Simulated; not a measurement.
In the unnamed program at the HSE06 level (PAW), MgS in the rock salt structure (Fm-3m) relaxes to a = 5.194 Å. Mg has 6 nearest neighbours from 2.60 Å (octahedral); S has 6 nearest neighbours from 2.60 Å (octahedral).

The Kohn–Sham gap is 3.82 eV (indirect). The valence maximum lies at Γ and the conduction minimum at X (3 equivalent valleys).

The bulk modulus is 80.0 GPa. Bader charges are Mg +1.70, S -1.70 e.

Measured, for comparison: a (Å) 5.188 [static lattice; 0 K; as given in Tamar Goldzak, Xiao Wang, Hong-Zhou Ye et al., The Journal of Chemical Physics (2022), arXiv:2208.04865] against 5.194; B₀ (GPa) 81.0 [static lattice; 0 K; as given in Tamar Goldzak, Xiao Wang, Hong-Zhou Ye et al., The Journal of Chemical Physics (2022), arXiv:2208.04865] against 80.0. The calculation is for a static lattice.

The HSE06 relaxation kept the symmetry of its start. The hybrid was solved on a coarse mesh, the path and, where they were found, the r²SCAN edge points; its band edges are the extreme levels among these.

Potentials: the earlier of the program's two PAW sets. The files were generated under PBE; for other functionals the program regenerates the frozen cores, and for LDA and PBEsol the local potential too.
